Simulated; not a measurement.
With plane-wave PAW PBEsol, Zr in the hcp (Mg type) structure (P6_3/mmc) relaxes to a = 3.183 Å, c = 5.118 Å. Zr has 12 nearest neighbours from 3.15 Å (anticuboctahedral).

Electronic character: metallic (no gap).

The bulk modulus is 97.6 GPa. The relaxed-ion elastic constants in GPa are C11 = 135, C12 = 79.2, C13 = 72.7, C33 = 172, C44 = 22.5. The elastic constants imply a Debye temperature near 243 K.

Measured, for comparison: V (Å³/atom) 23.18 [static lattice; 0 K; as given in K. Lejaeghere, V. Van Speybroeck, G. Van Oost et al., Critical reviews in solid state and materials sciences (2013), arXiv:1204.2733] against 22.46; B₀ (GPa) 95.9 [static lattice; 0 K; sources disagree; as given in Vázquez-Parga, Fernández-Martínez, Viñes, J. Chem. Theory Comput. (2023), doi:10.1021/acs.jctc.3c00612] against 97.6; C11 (GPa) 155 [0 K or low temperature; 4 K; as given in Emmanuel Clouet, Physical Review B (2012), arXiv:1210.1082] against 135. The calculation is for a static lattice.

Symmetry was held in the PBEsol relaxation. No spin polarisation was allowed. As this level gives no gap, shear constants depend on the k-mesh and smearing (Fermi–Dirac, 0.1 eV here). Axis ratios of metals converge slowly with the k-mesh, so a and c are less sure than the volume. Scalar-relativistic: spin–orbit coupling is off unless named, which matters more the heavier the elements.

Potentials: the later of the program's two PAW sets.
